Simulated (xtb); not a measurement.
xtb input (GFN2-xTB):

```bash
xtb mol.xyz --gfn 2 --ohess tight --chrg 1 --uhf 1
```
mol.xyz:
```
2

Li    -0.02405305     0.03709185     0.85793654
H     -0.01524051    -0.00239137    -0.78318214
```

Output:

```
-----------------------------------------------------------
     |                   =====================                   |
     |                           x T B                           |
     |                   =====================                   |
     |                         S. Grimme                         |
     |          Mulliken Center for Theoretical Chemistry        |
     |                    University of Bonn                     |
      -----------------------------------------------------------

   xtb is free software: you can redistribute it and/or modify it under
   the terms of the GNU Lesser General Public License as published by
   the Free Software Foundation, either version 3 of the License, or
   (at your option) any later version.

   xtb is distributed in the hope that it will be useful,
   but WITHOUT ANY WARRANTY; without even the implied warranty of
   MERCHANTABILITY or FITNESS FOR A PARTICULAR PURPOSE.  See the
   GNU Lesser General Public License for more details.

   Cite this work as:
   * C. Bannwarth, E. Caldeweyher, S. Ehlert, A. Hansen, P. Pracht,
     J. Seibert, S. Spicher, S. Grimme, WIREs Comput. Mol. Sci., 2020, 11,
     e01493. DOI: 10.1002/wcms.1493

   for GFN2-xTB:
   * C. Bannwarth, S. Ehlert and S. Grimme., J. Chem. Theory Comput., 2019,
     15, 1652-1671. DOI: 10.1021/acs.jctc.8b01176
   for GFN1-xTB:
   * S. Grimme, C. Bannwarth, P. Shushkov, J. Chem. Theory Comput., 2017,
     13, 1989-2009. DOI: 10.1021/acs.jctc.7b00118
   for GFN0-xTB:
   * P. Pracht, E. Caldeweyher, S. Ehlert, S. Grimme, ChemRxiv, 2019, preprint.
     DOI: 10.26434/chemrxiv.8326202.v1
   for GFN-FF:
   * S. Spicher and S. Grimme, Angew. Chem. Int. Ed., 2020, 59, 15665-15673.
     DOI: 10.1002/anie.202004239

   for ALPB and GBSA implicit solvation:
   * S. Ehlert, M. Stahn, S. Spicher, S. Grimme, J. Chem. Theory Comput.,
     2021, 17, 4250-4261. DOI: 10.1021/acs.jctc.1c00471

   for ddCOSMO and CPCM-X implicit solvation:
   * M. Stahn, S. Ehlert, S. Grimme, J. Phys. Chem. A,
     2023, XX, XXXX-XXXX. DOI: 10.1021/acs.jpca.3c04382

   for DFT-D4:
   * E. Caldeweyher, C. Bannwarth and S. Grimme, J. Chem. Phys., 2017,
     147, 034112. DOI: 10.1063/1.4993215
   * E. Caldeweyher, S. Ehlert, A. Hansen, H. Neugebauer, S. Spicher,
     C. Bannwarth and S. Grimme, J. Chem. Phys., 2019, 150, 154122.
     DOI: 10.1063/1.5090222
   * E. Caldeweyher, J.-M. Mewes, S. Ehlert and S. Grimme, Phys. Chem. Chem. Phys.
     2020, 22, 8499-8512. DOI: 10.1039/D0CP00502A

   for sTDA-xTB:
   * S. Grimme and C. Bannwarth, J. Chem. Phys., 2016, 145, 054103.
     DOI: 10.1063/1.4959605

   in the mass-spec context:
   * V. Asgeirsson, C. Bauer and S. Grimme, Chem. Sci., 2017, 8, 4879.
[...]
largest (>0.10) Wiberg bond orders for each atom

 ---------------------------------------------------------------------------
     #   Z sym  total        # sym  WBO       # sym  WBO       # sym  WBO
 ---------------------------------------------------------------------------
     1   3 Li   0.360 --     2 H    0.360
     2   1 H    0.360 --     1 Li   0.360
 ---------------------------------------------------------------------------

Topologies differ in total number of bonds
Writing topology from bond orders to xtbtopo.mol

molecular dipole:
                 x           y           z       tot (Debye)
 q only:       -0.043       0.057       1.089
   full:       -0.046       0.071       1.675       4.263
molecular quadrupole (traceless):
                xx          xy          yy          xz          yz          zz
 q only:       -1.924      -0.004      -1.920      -0.091       0.190       3.844
  q+dip:       -3.337      -0.006      -3.329      -0.146       0.319       6.667
   full:       -2.392      -0.005      -2.385      -0.131       0.251       4.777

           -------------------------------------------------
          |                Geometry Summary                 |
           -------------------------------------------------

      molecular mass/u    :        7.9479774
   center of mass at/Å    :       -0.0237226       0.0356260       0.7969461
  moments of inertia/u·Å² :        0.1364402E-17   0.3648339E+01   0.3648339E+01
rotational constants/cm⁻¹ :        0.1235532E+20   0.4620632E+01   0.4620632E+01

           -------------------------------------------------
          |               Frequency Printout                |
           -------------------------------------------------
 vibrational frequencies (cm⁻¹)
eigval :        0.00     0.00     0.00     0.00     0.00   516.98
 reduced masses (amu)
   1:  1.76   2:  1.76   3:  6.19   4:  6.19   5:  6.19   6:  1.76
 IR intensities (km·mol⁻¹)
   1:  2.14   2:  2.14   3:122.66   4:122.66   5:122.66   6:  0.06
 Raman intensities (Ä⁴*amu⁻¹)
Molecule has the following symmetry elements: (Cinf) (sigma)
It seems to be the Cinfv point group
   1:  0.00   2:  0.00   3:  0.00   4:  0.00   5:  0.00   6:  0.00
 output can be read by thermo (or use thermo option).
 writing <g98.out> molden fake output.
 recommended (thermochemical) frequency scaling factor: 1.0
           -------------------------------------------------
          |             Thermodynamic Functions             |
           -------------------------------------------------

cin symmetry found (for desy threshold:  0.10E+00) used in thermo

          ...................................................
          :                      SETUP                      :
          :.................................................:
          :  # frequencies                           1      :
          :  # imaginary freq.                       0      :
          :  linear?                              true      :
          :  only rotor calc.                    false      :
          :  symmetry                              cin      :
          :  rotational number                       1      :
          :  scaling factor                  1.0000000      :
          :  rotor cutoff                   50.0000000 cm⁻¹ :
          :  imag. cutoff                  -20.0000000 cm⁻¹ :
          :.................................................:

    mode    ω/cm⁻¹     T·S(HO)/kcal·mol⁻¹    T·S(FR)/kcal·mol⁻¹   T·S(vib)
   ------------------------------------------------------------------------
   ------------------------------------------------------------------------

   temp. (K)  partition function   enthalpy   heat capacity  entropy
                                   cal/mol     cal/K/mol   cal/K/mol   J/K/mol
 298.15  VIB   1.09                  132.938      1.212      0.617
         ROT   44.8                  592.502      1.987      9.545
         INT   48.9                  725.439      3.200     10.162
         TR   0.217E+26             1481.254      4.968     32.155
         TOT                        2206.6933     8.1678    42.3177   177.0573

       T/K    H(0)-H(T)+PV         H(T)/Eh          T*S/Eh         G(T)/Eh
   ------------------------------------------------------------------------
    298.15    0.351659E-02    0.469436E-02    0.201065E-01   -0.154122E-01
   ------------------------------------------------------------------------

         :::::::::::::::::::::::::::::::::::::::::::::::::::::
         ::                  THERMODYNAMIC                  ::
         :::::::::::::::::::::::::::::::::::::::::::::::::::::
         :: total free energy          -0.280511914262 Eh   ::
         ::.................................................::
         :: total energy               -0.265099763569 Eh   ::
         :: zero point energy           0.001177773404 Eh   ::
         :: G(RRHO) w/o ZPVE           -0.016589924098 Eh   ::
         :: G(RRHO) contrib.           -0.015412150694 Eh   ::
         :::::::::::::::::::::::::::::::::::::::::::::::::::::

optimized geometry written to: xtbopt.xyz

           -------------------------------------------------
          | TOTAL ENERGY               -0.265099763569 Eh   |
          | TOTAL ENTHALPY             -0.260405400560 Eh   |
          | TOTAL FREE ENERGY          -0.280511914262 Eh   |
          | GRADIENT NORM               0.000008943689 Eh/α |
          | HOMO-LUMO GAP               5.169151573589 eV   |
           -------------------------------------------------

------------------------------------------------------------------------
------------------------------------------------------------------------
 total:
 SCF:
 ANC optimizer:
 analytical hessian:
Note: The following floating-point exceptions are signalling: IEEE_INVALID_FLAG IEEE_DENORMAL
normal termination of xtb
```
